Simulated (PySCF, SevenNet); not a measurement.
For rock-salt SnTe (cubic form, which distorts at low temperature), the machine-learned potential SevenNet-l3i5 (trained on PBE and PBE+U data) gives:

```
Item                   Value
------------------  --------
lattice constant a   6.412 Å
bulk modulus        39.0 GPa
```

**Question.** What does PBE (PySCF, GTH pseudopotentials, Gaussian basis) give for the same quantities?

**Answer.** 
- lattice constant a: 6.426 ± 0.02 Å (0.2 % higher, within the numerical uncertainty)
- bulk modulus: 40.0 ± 1.3 GPa (2.6 % higher, within the numerical uncertainty)

For comparison: lattice constant a 6.316 Å (measured, room temperature, no zero-point or thermal correction; as tabulated in Maiti et al. (2022), arXiv:2109.01420); bulk modulus 37.8 GPa (measured, temperature not stated, no zero-point or thermal correction; as tabulated in Toher et al. (2017), arXiv:1611.05714).

Changes are worked out from the printed values.

Unless a cell is named, each level is at its own relaxed cell (SevenNet-l3i5 32.96, PBE 33.17 Å³/atom).

Caveats: symmetry holds this phase in the static calculation, where it need not be a minimum (PBE).
